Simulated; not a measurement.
# C3H4O: a torsion, relaxed point by point, part 3 of 3

Wanted for C3H4O: a torsion, relaxed point by point.

Gaussian bases. The steps go on from the part before.

### 27 Turn 100°, B2PLYP/def2-TZVPP

The input, input.yaml:

```yaml
crystal:
  periodic: [false, false, false]
  atoms:
    - { symbol: C, position_ang: [-1.78790072, -0.35929348, -0.05806892] }
    - { symbol: C, position_ang: [-0.59411887, 0.4814144, 0.29831767] }
    - { symbol: C, position_ang: [0.63803574, 0.14226589, 0.02007218] }
    - { symbol: O, position_ang: [1.72947376, -0.1517235, -0.24126084] }
    - { symbol: H, position_ang: [-2.14826391, -0.93750939, 0.79765269] }
    - { symbol: H, position_ang: [-1.55023496, -1.06596448, -0.85450395] }
    - { symbol: H, position_ang: [-2.60528468, 0.27136583, -0.412576] }
    - { symbol: H, position_ang: [-0.70567197, 1.3896499, 0.87929696] }
basis:
  gaussian: { orbitals: def2-TZVPP }
hamiltonian:
  xc: { name: B2PLYP }
```

On the command line:

```console
$ dft run input.yaml --threads 4 --pin off --max-ram 10240MiB --backend cpu --events-out ev --progress --plain --runs-dir out
```

Output (excerpt; [...] marks lines left out):

```text
Warning: RAYON_NUM_THREADS=4 ignored (pool sized by the plan → 4); use --threads N
[...]
Functional definition: B2PLYP
[...]
1090 factors; integrals over basis functions are off by at most 8.4e-4 eV
[...]
mean field -5213.79970591 eV, -191.6036051518 hartree, gradient 9.0e-6 eV, S^2 0.000000; 0 other end points of the search recorded, 0 dependent functions left out
4 core orbitals not correlated: weight in the atoms' cores, before any rotation towards them, 1.000 or more for the frozen orbitals, at most 0.000 for the correlated occupied ones
reference -5213.79985394 eV, -191.6036105918 hartree; 11, 11 occupied and 165, 165 virtual orbitals, 1090 factors
second order -23.61880821 eV of doubles, -0.00000000 eV of singles
Total energy: -5220.17693216 eV, -191.8379638937 hartree
```

Wall time 3.3 s (4 threads of Arm Neoverse N1, shared host); peak memory 0.32 GiB.

### 28 Turn 0°, CCSD(T)/cc-pV(T+d)Z

The input, input.yaml:

```yaml
crystal:
  periodic: [false, false, false]
  atoms:
    - { symbol: C, position_ang: [-1.78495033, -0.36709597, -0.04626906] }
    - { symbol: C, position_ang: [-0.59269219, 0.47271748, 0.31293537] }
    - { symbol: C, position_ang: [0.63801178, 0.14030202, 0.02156812] }
    - { symbol: O, position_ang: [1.72920331, -0.15658676, -0.23796997] }
    - { symbol: H, position_ang: [-1.48597413, -1.27378156, -0.57330645] }
    - { symbol: H, position_ang: [-2.47214747, 0.18268257, -0.69476703] }
    - { symbol: H, position_ang: [-2.33678646, -0.66927547, 0.8477174] }
    - { symbol: H, position_ang: [-0.71094451, 1.4114777, 0.84165161] }
basis:
  gaussian: { orbitals: "cc-pV(T+d)Z.json" }
correlation:
  method: ccsd_t
```

On the command line:

```console
$ dft run input.yaml --threads 4 --pin off --max-ram 10240MiB --backend cpu --events-out ev --progress --plain --runs-dir out
```

Output (excerpt; [...] marks lines left out):

```text
Warning: RAYON_NUM_THREADS=4 ignored (pool sized by the plan → 4); use --threads N
[...]
Functional definition: HF
[...]
1015 factors; integrals over basis functions are off by at most 1.0e-3 eV
[...]
mean field -5192.78998192 eV, -190.8315120361 hartree, gradient 7.2e-6 eV, S^2 0.000000; 0 other end points of the search recorded, 0 dependent functions left out
4 core orbitals not correlated: weight in the atoms' cores, before any rotation towards them, 1.000 or more for the frozen orbitals, at most 0.000 for the correlated occupied ones
reference -5192.78998192 eV, -190.8315120361 hartree; 11, 11 occupied and 161, 161 virtual orbitals, 1015 factors
second order -19.37761467 eV of doubles, -0.00000000 eV of singles
cycle   1  -19.23063824 eV  change    1.5e-1 eV  update   1.1e-1
[...]
cycle   9  -19.88322456 eV  change   -1.3e-5 eV  update   2.3e-5
perturbative correction -0.91658425 eV, -0.0336838500 hartree
Total energy: -5213.58979073 eV, -191.5958909112 hartree
```

Run time: 32 s. Hardware: 4 threads of Arm Neoverse N1, shared host; peak memory 1.7 GiB.

### 29 Turn 20°, CCSD(T)/cc-pV(T+d)Z

The input, input.yaml:

```yaml
crystal:
  periodic: [false, false, false]
  atoms:
    - { symbol: C, position_ang: [-1.78455065, -0.36744131, -0.05205319] }
    - { symbol: C, position_ang: [-0.59124276, 0.46561743, 0.32296301] }
    - { symbol: C, position_ang: [0.64038224, 0.1376781, 0.02932151] }
    - { symbol: O, position_ang: [1.73345837, -0.16183618, -0.21853134] }
    - { symbol: H, position_ang: [-1.49942824, -1.39816142, -0.26612331] }
    - { symbol: H, position_ang: [-2.30493254, 0.03360708, -0.92623637] }
    - { symbol: H, position_ang: [-2.49626621, -0.39711908, 0.77589096] }
    - { symbol: H, position_ang: [-0.71366654, 1.42843525, 0.80542247] }
basis:
  gaussian: { orbitals: "cc-pV(T+d)Z.json" }
correlation:
  method: ccsd_t
```

On the command line:

```console
$ dft run input.yaml --threads 4 --pin off --max-ram 10240MiB --backend cpu --events-out ev --progress --plain --runs-dir out
```

Output (excerpt; [...] marks lines left out):

```text
Warning: RAYON_NUM_THREADS=4 ignored (pool sized by the plan → 4); use --threads N
[...]
[... 1 set-up line as earlier in the session ...]
[...]
1014 factors; integrals over basis functions are off by at most 1.0e-3 eV
[...]
mean field -5192.77658227 eV, -190.8310196082 hartree, gradient 7.5e-6 eV, S^2 0.000000; 0 other end points of the search recorded, 0 dependent functions left out
4 core orbitals not correlated: weight in the atoms' cores, before any rotation towards them, 1.000 or more for the frozen orbitals, at most 0.000 for the correlated occupied ones
reference -5192.77658227 eV, -190.8310196082 hartree; 11, 11 occupied and 161, 161 virtual orbitals, 1014 factors
second order -19.38089364 eV of doubles, -0.00000000 eV of singles
cycle   1  -19.23267283 eV  change    1.5e-1 eV  update   1.1e-1
[...]
cycle   9  -19.88562199 eV  change   -1.4e-5 eV  update   2.5e-5
perturbative correction -0.91719041 eV, -0.0337061259 hartree
Total energy: -5213.57939468 eV, -191.5955088633 hartree
```

Run time: 32 s. Hardware: 4 threads of Arm Neoverse N1, shared host; peak memory 1.7 GiB.

### 30 Turn 40°, CCSD(T)/cc-pV(T+d)Z

The input, input.yaml:

```yaml
crystal:
  periodic: [false, false, false]
  atoms:
    - { symbol: C, position_ang: [-1.78495564, -0.37082173, -0.05655716] }
    - { symbol: C, position_ang: [-0.58954184, 0.46140755, 0.32354716] }
    - { symbol: C, position_ang: [0.64482421, 0.13867336, 0.03383955] }
    - { symbol: O, position_ang: [1.74048987, -0.15661497, -0.20664958] }
    - { symbol: H, position_ang: [-1.59192514, -1.43791513, 0.06491082] }
    - { symbol: H, position_ang: [-2.11128142, -0.19106399, -1.08443897] }
    - { symbol: H, position_ang: [-2.6181816, -0.12400667, 0.60271901] }
    - { symbol: H, position_ang: [-0.71210448, 1.43148745, 0.79071533] }
basis:
  gaussian: { orbitals: "cc-pV(T+d)Z.json" }
correlation:
  method: ccsd_t
```

On the command line:

```console
$ dft run input.yaml --threads 4 --pin off --max-ram 10240MiB --backend cpu --events-out ev --progress --plain --runs-dir out
```

Output (excerpt; [...] marks lines left out):

```text
Warning: RAYON_NUM_THREADS=4 ignored (pool sized by the plan → 4); use --threads N
[...]
[... 1 set-up line as earlier in the session ...]
[...]
1016 factors; integrals over basis functions are off by at most 1.1e-3 eV
[...]
mean field -5192.74539134 eV, -190.8298733625 hartree, gradient 7.6e-6 eV, S^2 0.000000; 0 other end points of the search recorded, 0 dependent functions left out
4 core orbitals not correlated: weight in the atoms' cores, before any rotation towards them, 1.000 or more for the frozen orbitals, at most 0.000 for the correlated occupied ones
reference -5192.74539134 eV, -190.8298733625 hartree; 11, 11 occupied and 161, 161 virtual orbitals, 1016 factors
second order -19.38710467 eV of doubles, -0.00000000 eV of singles
cycle   1  -19.23665758 eV  change    1.5e-1 eV  update   1.1e-1
[...]
cycle   9  -19.89028298 eV  change   -1.4e-5 eV  update   2.6e-5
perturbative correction -0.91830081 eV, -0.0337469322 hartree
Total energy: -5213.55397513 eV, -191.5945747122 hartree
```

It took 31 s on 4 threads of Arm Neoverse N1, shared host; peak memory 1.7 GiB.

### 31 Turn 60°, CCSD(T)/cc-pV(T+d)Z

The input, input.yaml:

```yaml
crystal:
  periodic: [false, false, false]
  atoms:
    - { symbol: C, position_ang: [-1.78675016, -0.37168659, -0.05743402] }
    - { symbol: C, position_ang: [-0.58986737, 0.46860384, 0.30770407] }
    - { symbol: C, position_ang: [0.64637981, 0.14325937, 0.02916159] }
    - { symbol: O, position_ang: [1.7423875, -0.14598134, -0.21682835] }
    - { symbol: H, position_ang: [-1.74997276, -1.36570178, 0.39400672] }
    - { symbol: H, position_ang: [-1.89744888, -0.49191742, -1.13764473] }
    - { symbol: H, position_ang: [-2.68815978, 0.11819204, 0.30962417] }
    - { symbol: H, position_ang: [-0.70624576, 1.411876, 0.82758266] }
basis:
  gaussian: { orbitals: "cc-pV(T+d)Z.json" }
correlation:
  method: ccsd_t
```

On the command line:

```console
$ dft run input.yaml --threads 4 --pin off --max-ram 10240MiB --backend cpu --events-out ev --progress --plain --runs-dir out
```

Output (excerpt; [...] marks lines left out):

```text
Warning: RAYON_NUM_THREADS=4 ignored (pool sized by the plan → 4); use --threads N
[...]
[... 1 set-up line as earlier in the session ...]
[...]
1015 factors; integrals over basis functions are off by at most 1.1e-3 eV
[...]
mean field -5192.72515852 eV, -190.8291298199 hartree, gradient 8.6e-6 eV, S^2 0.000000; 0 other end points of the search recorded, 0 dependent functions left out
4 core orbitals not correlated: weight in the atoms' cores, before any rotation towards them, 1.000 or more for the frozen orbitals, at most 0.000 for the correlated occupied ones
reference -5192.72515852 eV, -190.8291298199 hartree; 11, 11 occupied and 161, 161 virtual orbitals, 1015 factors
second order -19.38943602 eV of doubles, -0.00000000 eV of singles
cycle   1  -19.23837200 eV  change    1.5e-1 eV  update   1.1e-1
[...]
cycle   9  -19.89223143 eV  change   -1.4e-5 eV  update   2.4e-5
perturbative correction -0.91865227 eV, -0.0337598482 hartree
Total energy: -5213.53604222 eV, -191.5939156899 hartree
```

Run time: 31 s. Hardware: 4 threads of Arm Neoverse N1, shared host; peak memory 1.7 GiB.

### 32 Turn 80°, CCSD(T)/cc-pV(T+d)Z

The input, input.yaml:

```yaml
crystal:
  periodic: [false, false, false]
  atoms:
    - { symbol: C, position_ang: [-1.7888868, -0.36428001, -0.05673859] }
    - { symbol: C, position_ang: [-0.59281494, 0.48074381, 0.29315996] }
    - { symbol: C, position_ang: [0.64194949, 0.14545872, 0.02033908] }
    - { symbol: O, position_ang: [1.73541679, -0.14382242, -0.23703323] }
    - { symbol: H, position_ang: [-1.94446087, -1.18019961, 0.65454221] }
    - { symbol: H, position_ang: [-1.69301851, -0.80695041, -1.04999908] }
    - { symbol: H, position_ang: [-2.68502479, 0.25613594, -0.06303758] }
    - { symbol: H, position_ang: [-0.70264047, 1.38707296, 0.87699869] }
basis:
  gaussian: { orbitals: "cc-pV(T+d)Z.json" }
correlation:
  method: ccsd_t
```

On the command line:

```console
$ dft run input.yaml --threads 4 --pin off --max-ram 10240MiB --backend cpu --events-out ev --progress --plain --runs-dir out
```

Output (excerpt; [...] marks lines left out):

```text
Warning: RAYON_NUM_THREADS=4 ignored (pool sized by the plan → 4); use --threads N
[...]
[... 1 set-up line as earlier in the session ...]
[...]
1016 factors; integrals over basis functions are off by at most 1.0e-3 eV
[...]
mean field -5192.74244404 eV, -190.8297650511 hartree, gradient 7.7e-6 eV, S^2 0.000000; 0 other end points of the search recorded, 0 dependent functions left out
4 core orbitals not correlated: weight in the atoms' cores, before any rotation towards them, 1.000 or more for the frozen orbitals, at most 0.000 for the correlated occupied ones
reference -5192.74244404 eV, -190.8297650511 hartree; 11, 11 occupied and 161, 161 virtual orbitals, 1016 factors
second order -19.38756740 eV of doubles, -0.00000000 eV of singles
cycle   1  -19.23697409 eV  change    1.5e-1 eV  update   1.1e-1
[...]
cycle   9  -19.89071947 eV  change   -1.4e-5 eV  update   2.6e-5
perturbative correction -0.91839751 eV, -0.0337504860 hartree
Total energy: -5213.55156102 eV, -191.5944859953 hartree
```

Wall time 31 s (4 threads of Arm Neoverse N1, shared host); peak memory 1.7 GiB.

### 33 Turn 100°, CCSD(T)/cc-pV(T+d)Z

The input, input.yaml:

```yaml
crystal:
  periodic: [false, false, false]
  atoms:
    - { symbol: C, position_ang: [-1.78790072, -0.35929348, -0.05806892] }
    - { symbol: C, position_ang: [-0.59411887, 0.4814144, 0.29831767] }
    - { symbol: C, position_ang: [0.63803574, 0.14226589, 0.02007218] }
    - { symbol: O, position_ang: [1.72947376, -0.1517235, -0.24126084] }
    - { symbol: H, position_ang: [-2.14826391, -0.93750939, 0.79765269] }
    - { symbol: H, position_ang: [-1.55023496, -1.06596448, -0.85450395] }
    - { symbol: H, position_ang: [-2.60528468, 0.27136583, -0.412576] }
    - { symbol: H, position_ang: [-0.70567197, 1.3896499, 0.87929696] }
basis:
  gaussian: { orbitals: "cc-pV(T+d)Z.json" }
correlation:
  method: ccsd_t
```

On the command line:

```console
$ dft run input.yaml --threads 4 --pin off --max-ram 10240MiB --backend cpu --events-out ev --progress --plain --runs-dir out
```

Output (excerpt; [...] marks lines left out):

```text
Warning: RAYON_NUM_THREADS=4 ignored (pool sized by the plan → 4); use --threads N
[...]
[... 1 set-up line as earlier in the session ...]
[...]
1014 factors; integrals over basis functions are off by at most 1.0e-3 eV
[...]
mean field -5192.77535108 eV, -190.8309743628 hartree, gradient 7.6e-6 eV, S^2 0.000000; 0 other end points of the search recorded, 0 dependent functions left out
4 core orbitals not correlated: weight in the atoms' cores, before any rotation towards them, 1.000 or more for the frozen orbitals, at most 0.000 for the correlated occupied ones
reference -5192.77535108 eV, -190.8309743628 hartree; 11, 11 occupied and 161, 161 virtual orbitals, 1014 factors
second order -19.38132880 eV of doubles, -0.00000000 eV of singles
cycle   1  -19.23294224 eV  change    1.5e-1 eV  update   1.1e-1
[...]
cycle   9  -19.88595843 eV  change   -1.4e-5 eV  update   2.5e-5
perturbative correction -0.91727334 eV, -0.0337091735 hartree
Total energy: -5213.57858286 eV, -191.5954790295 hartree
```

Run time: 32 s. Hardware: 4 threads of Arm Neoverse N1, shared host; peak memory 1.7 GiB.

### 34 Geometries side by side

```
             level  C1–C2 (Å)  C2–C3 (Å)  C3–O4 (Å)  rotational constants (MHz)  dipole (D)  CPU time
PBE0-D4/def2-TZVPP     1.5020     1.3077     1.1603         39561, 4521.7, 4163        1.85      72 s
```

Constants are for the commonest isotopes at the equilibrium geometry; times are CPU times of the relaxations.

### 35 The curves

Energy above each level's lowest point, in kJ/mol:

```
turn (°)  PBE0-D4/def2-TZVP  wB97M-V/def2-TZVPP  PBE-D4/def2-TZVPP  B2PLYP/def2-TZVPP  CCSD(T)/cc-pV(T+d)Z
       0               0.00                0.00               0.00               0.00                 0.00
      20               1.02                0.96               0.91               0.97                 1.00
      40               3.41                3.23               3.06               3.30                 3.46
      60               5.01                4.73               4.52               4.89                 5.19
      80               3.63                3.44               3.25               3.51                 3.69
     100               1.11                1.04               0.99               1.05                 1.08
```

### 36 Outcome

This closing draws on all 3 parts.

| quantity | value |
| --- | --- |
| C1–C2 at PBE0-D4/def2-TZVPP | 1.502 Å |
| C2–C3 at PBE0-D4/def2-TZVPP | 1.308 Å |
| C3–O4 at PBE0-D4/def2-TZVPP | 1.160 Å |
| highest less lowest point, PBE0-D4/def2-TZVP | 5.01 kJ/mol |
| highest less lowest point, wB97M-V/def2-TZVPP | 4.73 kJ/mol |
| highest less lowest point, PBE-D4/def2-TZVPP | 4.52 kJ/mol |
| highest less lowest point, B2PLYP/def2-TZVPP | 4.89 kJ/mol |
| highest less lowest point, CCSD(T)/cc-pV(T+d)Z | 5.19 kJ/mol |

In words: The geometry at PBE0-D4/def2-TZVPP gives a rotational constant A of 39561 MHz for the commonest isotopes; measured is 38586.9 MHz (“Discovery of CH3CHCO in TMC-1 with the QUIJOTE line survey”, 2023, arxiv:2302.08825), a miss of +2.5 %. Ground-state constants hold zero-point motion. Against the measured dipole moment of C3H4O, 1.79 D (NIST CCCBDB Release 22 (SRD 101), experimental dipoles), the calculated 1.85 D is off by +3.1 %. That is PBE0-D4/def2-TZVPP. The highest point of the scan lies 4.5 to 5.2 kJ/mol above the lowest, by level. These are electronic energies on the points scanned, without zero-point energy.
